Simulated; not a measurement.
# H3O2 (doublet): correlated methods under varied settings at distance O1–H3 along a hydrogen transfer = 1.222 Å

What do other methods and options give for H3O2 (doublet) at this geometry, and how long do they take?

Method: the settings change from run to run; program: unnamed code, Gaussian basis.

17 further runs of the same task are left out: 2 for a mislabelled method, 13 that didn't finish, 2 set aside as unsound or not needed.

## (1) What is computed

The geometry derives from fragments relaxed apart (PBE0/def2-TZVP) and kept rigid, so it is no stationary point. A hydrogen atom is moved between rigid fragments.

5 atoms, charge 0, spin multiplicity 2.

Atoms are counted from 1 here; the program's logs count them from 0.

Bond lengths: O1–H2 0.960 Å, O1–H3 1.222 Å, H3–O4 0.990 Å, O4–H5 0.973 Å. Angles: H2–O1–H3 105.1°, O1–H3–O4 180.0°, H3–O4–H5 105.0°.

## (2) CCSD on UHF/STO-3G

Contents of in.yaml:

```yaml
crystal:
  periodic: [false, false, false]
  atoms:
    - {symbol: O, position_ang: [-1.109412, 0.000385, 0.000000]}
    - {symbol: H, position_ang: [-1.358721, 0.926961, 0.000000]}
    - {symbol: H, position_ang: [0.112588, 0.000385, 0.000000]}
    - {symbol: O, position_ang: [1.102588, 0.000385, 0.000000]}
    - {symbol: H, position_ang: [1.354447, -0.939565, 0.000000]}
basis:
  gaussian: {orbitals: STO-3G}
magnetization: {spin_polarized: true, initial_magnetization: 1}
correlation: {method: ccsd, electrons: outside_noble_gas}
accuracy: high
```

On the command line:

```sh
$ dft run in.yaml --threads 1 --pin off --events-out ev --progress --plain --max-ram 2393MiB
```

Log, shortened:

```text
Functional definition: HF
  name "HF"
  cite "Fock, Z. Phys. 61, 126 (1930) doi:10.1007/BF01340294"
  parent pbe
[...]
201 factors; integrals over basis functions are off by at most 3.8e-8 eV
[...]
mean field -4062.50567736 eV, -149.2943299776 hartree, gradient 1.3e-8 eV, S^2 0.767887; 7 other end points of the search recorded, 0 dependent functions left out
determinant -4062.50567736 eV, -149.2943299776 hartree, with singles and doubles -4064.73423826 eV, -149.3762280803 hartree
determinant -4062.29945375 eV, -149.2867513997 hartree, with singles and doubles -4064.30793284 eV, -149.3605616450 hartree
determinant -4059.84609305 eV, -149.1965920572 hartree, with singles and doubles -4061.86421576 eV, -149.2707566989 hartree
determinant -4062.50567736 eV, -149.2943299776 hartree, with singles and doubles -4064.73383498 eV, -149.3762132599 hartree
determinant -4062.29945375 eV, -149.2867513997 hartree, with singles and doubles -4064.30894564 eV, -149.3605988647 hartree
2 core orbitals not correlated: weight in the atoms' cores, before any rotation towards them, 1.000 or more for the frozen orbitals, at most 0.000 for the correlated occupied ones
reference -4062.50567736 eV, -149.2943299776 hartree; 8, 7 occupied and 3, 4 virtual orbitals, 201 factors
second order -1.56262094 eV of doubles, -0.00000000 eV of singles
cycle   1  -2.22815431 eV  change    3.3e-6 eV  update   2.0e-6
[...]
cycle  12  -2.22815447 eV  change  -8.8e-10 eV  update   1.1e-9
Total energy: -4064.73383183 eV, -149.3762131440 hartree
```

Run time: 0.33 s. Hardware: 1 thread of Arm Neoverse V1, shared host.

From the report: ⟨S²⟩ of the determinant 0.768 (pure doublet: 0.75); correlation -2.2282 eV; T1 0.014; largest double amplitude 0.06.

## (3) BCCD on ROHF/STO-3G

in.yaml: that of step 2 with these lines changed.

```diff
@@ -10,4 +10,5 @@
   gaussian: {orbitals: STO-3G}
-magnetization: {spin_polarized: true, initial_magnetization: 1}
-correlation: {method: ccsd, electrons: outside_noble_gas}
-accuracy: high
+magnetization: {spin_polarized: false, initial_magnetization: 1}
+correlation: {method: bccd, electrons: all, diis_vectors: 4}
+scf: {lower_state_search: off}
+output: {forces: true}
```

The command is unchanged.

Log, shortened:

```text
Functional definition: HF
  name "HF"
  cite "Fock, Z. Phys. 61, 126 (1930) doi:10.1007/BF01340294"
  parent pbe
[...]
177 factors; integrals over basis functions are off by at most 3.7e-5 eV
[...]
mean field -4062.35384314 eV, -149.2887501730 hartree, gradient 6.8e-6 eV, S^2 0.750000; 0 other end points of the search recorded, 0 dependent functions left out
reference -4062.35384314 eV, -149.2887501730 hartree; 10, 9 occupied and 3, 4 virtual orbitals, 177 factors
second order -1.60351663 eV of doubles, -0.06344547 eV of singles
cycle   1  -2.11828991 eV  change   -4.5e-1 eV  update   5.7e-2
[...]
cycle  18  -2.37999110 eV  change    2.3e-8 eV  update   7.0e-8
[...]
Total energy: -4064.73383424 eV, -149.3762132328 hartree
Atom 0 at    -1.109412     0.000385     0.000000 Å, force    -2.469779    -4.708469    -0.000000 eV/Å
Atom 1 at    -1.358721     0.926961     0.000000 Å, force    -0.957652     4.575171     0.000000 eV/Å
Atom 2 at     0.112588     0.000385     0.000000 Å, force    -1.485891    -0.694603    -0.000000 eV/Å
Atom 3 at     1.102588     0.000385     0.000000 Å, force     4.922184     3.690188     0.000000 eV/Å
Atom 4 at     1.354447    -0.939565     0.000000 Å, force    -0.008862    -2.862286    -0.000000 eV/Å
Dipole moment:    -0.240537     0.009700     0.000000 e Å
Checks for a lower state left out: starts, cluster_reference, orbital_swaps, neighbouring_geometries, increment
```

Wall time 0.45 s (1 thread of Arm Neoverse V1, shared host).

From the report: correlation -2.3800 eV; largest double amplitude 0.07.

## (4) BCCD(T) on UHF/cc-pVDZ

in.yaml: that of step 3 with these lines changed.

```diff
@@ -9,5 +9,5 @@
 basis:
-  gaussian: {orbitals: STO-3G}
-magnetization: {spin_polarized: false, initial_magnetization: 1}
-correlation: {method: bccd, electrons: all, diis_vectors: 4}
+  gaussian: {orbitals: cc-pVDZ}
+magnetization: {spin_polarized: true, initial_magnetization: 1}
+correlation: {method: bccd_t, electrons: valence, diis_vectors: 12}
 scf: {lower_state_search: off}
```

Same command.

Log, shortened:

```text
Functional definition: HF
  name "HF"
  cite "Fock, Z. Phys. 61, 126 (1930) doi:10.1007/BF01340294"
  parent pbe
[...]
387 factors; integrals over basis functions are off by at most 1.6e-3 eV
[...]
mean field -4119.19180352 eV, -151.3775066910 hartree, gradient 1.4e-6 eV, S^2 0.765959; 0 other end points of the search recorded, 0 dependent functions left out
2 core orbitals not correlated: weight in the atoms' cores, before any rotation towards them, 1.000 or more for the frozen orbitals, at most 0.000 for the correlated occupied ones
reference -4119.19180352 eV, -151.3775066910 hartree; 8, 7 occupied and 33, 34 virtual orbitals, 387 factors
second order -9.99938659 eV of doubles, -0.00000000 eV of singles
cycle   1  -10.35441314 eV  change   -3.6e-1 eV  update   6.5e-2
[...]
cycle  18  -10.63044132 eV  change    6.0e-8 eV  update   9.8e-8
perturbative correction -0.20537066 eV, -0.0075472324 hartree
[...]
Total energy: -4130.02761550 eV, -151.7757154363 hartree
Atom 0 at    -1.109412     0.000385     0.000000 Å, force    -2.651305    -1.152907    -0.000000 eV/Å
Atom 1 at    -1.358721     0.926961     0.000000 Å, force     0.004525     1.029863    -0.000000 eV/Å
Atom 2 at     0.112588     0.000385     0.000000 Å, force     0.350546    -0.391009     0.000000 eV/Å
Atom 3 at     1.102588     0.000385     0.000000 Å, force     2.758408     0.370740     0.000000 eV/Å
Atom 4 at     1.354447    -0.939565     0.000000 Å, force    -0.462174     0.143313    -0.000000 eV/Å
Dipole moment:    -0.242424     0.009614     0.000000 e Å
Checks for a lower state left out: starts, cluster_reference, orbital_swaps, neighbouring_geometries, increment
```

It took 6.5 s on 1 thread of Arm Neoverse V1, shared host.

From the report: ⟨S²⟩ of the determinant 0.766 (pure doublet: 0.75); correlation -10.8358 eV; largest double amplitude 0.04.

## (5) BCCD(T) on ROHF/cc-pVDZ

in.yaml: that of step 4 with these lines changed.

```diff
@@ -10,5 +10,4 @@
   gaussian: {orbitals: cc-pVDZ}
-magnetization: {spin_polarized: true, initial_magnetization: 1}
-correlation: {method: bccd_t, electrons: valence, diis_vectors: 12}
+magnetization: {spin_polarized: false, initial_magnetization: 1}
+correlation: {method: bccd_t, electrons: outside_noble_gas}
 scf: {lower_state_search: off}
-output: {forces: true}
```

The command is unchanged.

Log, shortened:

```text
Functional definition: HF
  name "HF"
  cite "Fock, Z. Phys. 61, 126 (1930) doi:10.1007/BF01340294"
  parent pbe
[...]
387 factors; integrals over basis functions are off by at most 1.6e-3 eV
[...]
mean field -4118.99313162 eV, -151.3702056331 hartree, gradient 2.1e-6 eV, S^2 0.750000; 0 other end points of the search recorded, 0 dependent functions left out
2 core orbitals not correlated: weight in the atoms' cores, before any rotation towards them, 1.000 or more for the frozen orbitals, at most 0.000 for the correlated occupied ones
reference -4118.99313162 eV, -151.3702056331 hartree; 8, 7 occupied and 33, 34 virtual orbitals, 387 factors
second order -10.07289051 eV of doubles, -0.11323500 eV of singles
cycle   1  -10.53487400 eV  change   -3.5e-1 eV  update   7.1e-2
[...]
cycle  14  -10.82853259 eV  change   -5.0e-7 eV  update   6.9e-6
perturbative correction -0.20538966 eV, -0.0075479306 hartree
Total energy: -4130.02705386 eV, -151.7756947966 hartree
Checks for a lower state left out: stability, starts, cluster_reference, orbital_swaps, neighbouring_geometries, increment
```

Wall time 1.5 s (1 thread of Arm Neoverse V1, shared host).

From the report: correlation -11.0339 eV; largest double amplitude 0.04.

## (6) NEVPT2(3,4)/6-31G*

in.yaml: that of step 5 with these lines changed.

```diff
@@ -9,5 +9,4 @@
 basis:
-  gaussian: {orbitals: cc-pVDZ}
+  gaussian: {orbitals: "6-31G*"}
 magnetization: {spin_polarized: false, initial_magnetization: 1}
-correlation: {method: bccd_t, electrons: outside_noble_gas}
-scf: {lower_state_search: off}
+correlation: {method: sc_nevpt2, electrons: outside_noble_gas, active_space: {window: {electrons: 3, orbitals: 4}, states: [{multiplicity: 2, weights: [0.5, 1]}], root: 1}}
```

The command is unchanged.

Log, shortened:

```text
Functional definition: HF
  name "HF"
  cite "Fock, Z. Phys. 61, 126 (1930) doi:10.1007/BF01340294"
  parent pbe
[...]
587 factors; integrals over basis functions are off by at most 2.3e-7 eV
[...]
mean field -4118.18654250 eV, -151.3405640299 hartree, gradient 9.6e-7 eV, S^2 0.750000; 6 other end points of the search recorded, 0 dependent functions left out
reference -4118.18654250 eV, -151.3405640299 hartree; 10, 9 occupied and 26, 27 virtual orbitals, 587 factors
state -4118.69449974 eV, -151.3592311142 hartree
state -4118.68405526 eV, -151.3588472863 hartree
state -4118.69449974 eV, -151.3592311142 hartree; corrected -4127.44265722 eV, -151.6807199716 hartree
state -4118.68405526 eV, -151.3588472863 hartree; corrected -4127.23428723 eV, -151.6730625158 hartree
an earlier search ended where averaged states of different weights were degenerate, so these states were given the mean of their weights and the orbitals were optimised with it; in the result, neighbours among these states lie up to 1.0e-2 eV apart
Total energy: -4127.23428723 eV, -151.6730625158 hartree
```

Wall time 2.1 s (1 thread of Arm Neoverse V1, shared host).

From the report: 12 determinants; active occupations (of the averaged states) 1.49, 1.49, 0.01, 0.01.

## (7) CCSD on UHF/cc-pVDZ

Contents of in.yaml:

```yaml
crystal:
  periodic: [false, false, false]
  atoms:
    - {symbol: O, position_ang: [-1.109412, 0.000385, 0.000000]}
    - {symbol: H, position_ang: [-1.358721, 0.926961, 0.000000]}
    - {symbol: H, position_ang: [0.112588, 0.000385, 0.000000]}
    - {symbol: O, position_ang: [1.102588, 0.000385, 0.000000]}
    - {symbol: H, position_ang: [1.354447, -0.939565, 0.000000]}
basis:
  gaussian: {orbitals: cc-pVDZ}
magnetization: {spin_polarized: true, initial_magnetization: 1}
correlation: {method: ccsd, electrons: outside_noble_gas}
scf: {omitted_lower_state_checks: [cluster_reference]}
output: {forces: true}
```

Same command.

Log, shortened:

```text
Functional definition: HF
  name "HF"
  cite "Fock, Z. Phys. 61, 126 (1930) doi:10.1007/BF01340294"
  parent pbe
[...]
387 factors; integrals over basis functions are off by at most 1.6e-3 eV
[...]
mean field -4119.19180352 eV, -151.3775066910 hartree, gradient 1.4e-6 eV, S^2 0.765959; 7 other end points of the search recorded, 0 dependent functions left out
2 core orbitals not correlated: weight in the atoms' cores, before any rotation towards them, 1.000 or more for the frozen orbitals, at most 0.000 for the correlated occupied ones
reference -4119.19180352 eV, -151.3775066910 hartree; 8, 7 occupied and 33, 34 virtual orbitals, 387 factors
second order -9.99938659 eV of doubles, -0.00000000 eV of singles
cycle   1  -10.33234500 eV  change   -3.3e-1 eV  update   6.5e-2
[...]
cycle  18  -10.64974717 eV  change   -2.1e-8 eV  update   8.3e-8
[...]
Total energy: -4129.84155069 eV, -151.7688776809 hartree
Atom 0 at    -1.109412     0.000385     0.000000 Å, force    -2.772947    -1.067105     0.000000 eV/Å
Atom 1 at    -1.358721     0.926961     0.000000 Å, force     0.008747     0.964673    -0.000000 eV/Å
Atom 2 at     0.112588     0.000385     0.000000 Å, force     0.617966    -0.410456     0.000000 eV/Å
Atom 3 at     1.102588     0.000385     0.000000 Å, force     2.616740     0.282893     0.000000 eV/Å
Atom 4 at     1.354447    -0.939565     0.000000 Å, force    -0.470505     0.229995     0.000000 eV/Å
Dipole moment:    -0.256139     0.010163    -0.000000 e Å
Checks for a lower state left out: cluster_reference
```

It took 3.8 s on 1 thread of Arm Neoverse V1, shared host.

From the report: ⟨S²⟩ of the determinant 0.766 (pure doublet: 0.75); correlation -10.6497 eV; T1 0.022; largest double amplitude 0.04.

## (8) NEVPT2(3,4)/cc-pVDZ

Contents of in.yaml:

```yaml
crystal:
  periodic: [false, false, false]
  atoms:
    - {symbol: O, position_ang: [-1.109412, 0.000385, 0.000000]}
    - {symbol: H, position_ang: [-1.358721, 0.926961, 0.000000]}
    - {symbol: H, position_ang: [0.112588, 0.000385, 0.000000]}
    - {symbol: O, position_ang: [1.102588, 0.000385, 0.000000]}
    - {symbol: H, position_ang: [1.354447, -0.939565, 0.000000]}
basis:
  gaussian: {orbitals: cc-pVDZ, fitting: {mean_field: def2-universal-jkfit}}
magnetization: {spin_polarized: false, initial_magnetization: 1}
correlation: {method: sc_nevpt2, electrons: valence, active_space: {window: {electrons: 3, orbitals: 4}}}
```

Same command.

Log, shortened:

```text
Functional definition: HF
  name "HF"
  cite "Fock, Z. Phys. 61, 126 (1930) doi:10.1007/BF01340294"
  parent pbe
[...]
208 factors; integrals over basis functions are off by at most 2.0e-1 eV
[...]
mean field -4118.99092503 eV, -151.3701245426 hartree, gradient 1.1e-6 eV, S^2 0.750000; 7 other end points of the search recorded, 0 dependent functions left out
reference -4118.99092503 eV, -151.3701245426 hartree; 10, 9 occupied and 33, 34 virtual orbitals, 208 factors
state -4119.79799815 eV, -151.3997839328 hartree
state -4119.79799815 eV, -151.3997839328 hartree; corrected -4129.09586696 eV, -151.7414743092 hartree
state -4119.71608727 eV, -151.3967737633 hartree
state -4119.71608727 eV, -151.3967737633 hartree; corrected -4129.26034375 eV, -151.7475187196 hartree
state -4119.71608727 eV, -151.3967737633 hartree; corrected -4129.26034375 eV, -151.7475187196 hartree
state -4119.61569848 eV, -151.3930845435 hartree
state -4119.61569848 eV, -151.3930845435 hartree; corrected -4129.14811569 eV, -151.7433944145 hartree
state -4119.71608727 eV, -151.3967737633 hartree; corrected -4129.26034375 eV, -151.7475187196 hartree
state -4119.66995286 eV, -151.3950783550 hartree
state -4119.66995286 eV, -151.3950783550 hartree; corrected -4129.21714003 eV, -151.7459310120 hartree
state -4119.71608727 eV, -151.3967737633 hartree; corrected -4129.26034375 eV, -151.7475187196 hartree
[...]
the orbitals are reached from a further start. From the first start the search ends at -4119.66994834 eV, -151.3950781889 hartree
WARN: the results are in doubt because another end's mean lies 0.082 eV lower, and its corrected mean 0.164 eV higher
Total energy: -4129.26034375 eV, -151.7475187196 hartree
In doubt: another end's mean lies 0.082 eV lower, and its corrected mean 0.164 eV higher
```

Wall time 2 s (1 thread of Arm Neoverse V1, shared host).

From the report: 24 determinants; active occupations 1.98, 1.00, 0.02, 0.00. The program marks this result as in doubt; its last lines say why.

## (9) CCSD(T) on UHF/cc-pVDZ

Contents of in.yaml:

```yaml
crystal:
  periodic: [false, false, false]
  atoms:
    - {symbol: O, position_ang: [-1.109412, 0.000385, 0.000000]}
    - {symbol: H, position_ang: [-1.358721, 0.926961, 0.000000]}
    - {symbol: H, position_ang: [0.112588, 0.000385, 0.000000]}
    - {symbol: O, position_ang: [1.102588, 0.000385, 0.000000]}
    - {symbol: H, position_ang: [1.354447, -0.939565, 0.000000]}
basis:
  gaussian: {orbitals: cc-pVDZ}
magnetization: {spin_polarized: true, initial_magnetization: 1}
correlation: {method: ccsd_t, electrons: outside_noble_gas}
accuracy: high
output: {forces: true}
```

Launched as before.

Log, shortened:

```text
Functional definition: HF
  name "HF"
  cite "Fock, Z. Phys. 61, 126 (1930) doi:10.1007/BF01340294"
  parent pbe
[...]
844 factors; integrals over basis functions are off by at most 3.4e-9 eV
[...]
mean field -4119.19185227 eV, -151.3775084822 hartree, gradient 2.5e-8 eV, S^2 0.765959; 8 other end points of the search recorded, 0 dependent functions left out
determinant -4119.19185227 eV, -151.3775084822 hartree, with singles and doubles -4129.83755044 eV, -151.7687306741 hartree
determinant -4119.09933646 eV, -151.3741085892 hartree, with singles and doubles -4129.52761960 eV, -151.7573409258 hartree
determinant -4117.48657643 eV, -151.3148407511 hartree, with singles and doubles -4127.69377900 eV, -151.6899485270 hartree
determinant -4116.12580648 eV, -151.2648333778 hartree, with singles and doubles -4127.56509159 eV, -151.6852193518 hartree
[...]
reference -4119.19185227 eV, -151.3775084822 hartree; 8, 7 occupied and 33, 34 virtual orbitals, 844 factors
second order -9.99942968 eV of doubles, -0.00000000 eV of singles
cycle   1  -10.64975556 eV  change   -2.8e-7 eV  update   3.2e-6
[...]
cycle  14  -10.64975082 eV  change   8.1e-10 eV  update  8.4e-10
perturbative correction -0.18570646 eV, -0.0068245864 hartree
[...]
Total energy: -4130.02730954 eV, -151.7757041926 hartree
Atom 0 at    -1.109412     0.000385     0.000000 Å, force    -2.651167    -1.152332     0.000000 eV/Å
Atom 1 at    -1.358721     0.926961     0.000000 Å, force     0.005350     1.028739    -0.000000 eV/Å
Atom 2 at     0.112588     0.000385     0.000000 Å, force     0.350945    -0.392095     0.000000 eV/Å
Atom 3 at     1.102588     0.000385     0.000000 Å, force     2.758405     0.374468    -0.000000 eV/Å
Atom 4 at     1.354447    -0.939565     0.000000 Å, force    -0.463533     0.141219    -0.000000 eV/Å
Dipole moment:    -0.242554     0.009677     0.000000 e Å
```

It took 18 s on 1 thread of Arm Neoverse V1, shared host.

From the report: ⟨S²⟩ of the determinant 0.766 (pure doublet: 0.75); correlation -10.8355 eV; T1 0.022; largest double amplitude 0.04.

## (10) The runs in one table

Where basis and cores are those of an earlier UCCSDT(Q)/cc-pVDZ run (-4130.0655 eV), and the state is the same kind, the miss against it is given. † marks a result that the program doubts.

```
                                            level         correlated  functions  energy (eV)  from UCCSDT(Q) (meV)    time
                               CCSD on UHF/STO-3G  outside noble gas         13   -4064.7338                        0.33 s
                              BCCD on ROHF/STO-3G                all         13   -4064.7338                        0.45 s
                           BCCD(T) on UHF/cc-pVDZ            valence         43   -4130.0276                  37.9   6.5 s
                          BCCD(T) on ROHF/cc-pVDZ  outside noble gas         43   -4130.0271                  38.5   1.5 s
NEVPT2(3,4)/6-31G* (excited root 1 of an average)  outside noble gas         36   -4127.2343                         2.1 s
                              CCSD on UHF/cc-pVDZ  outside noble gas         43   -4129.8416                 224.0   3.8 s
                            NEVPT2(3,4)/cc-pVDZ †            valence         43   -4129.2603                           2 s
                           CCSD(T) on UHF/cc-pVDZ  outside noble gas         43   -4130.0273                  38.2    18 s
```

## (11) What came out

| quantity | value |
| --- | --- |
| runs | 8 |
| quickest | CCSD on UHF/STO-3G, 0.33 s |
| slowest | CCSD(T) on UHF/cc-pVDZ, 18 s |

Total energies in different bases, with other cores or another treatment of relativity can't be set against each other. CCSD(T) on UHF/cc-pVDZ took 53 times as long as CCSD on UHF/STO-3G; the jobs differ in more than the method. Among the correlated runs with a miss given, it spans +38 to +224 meV.
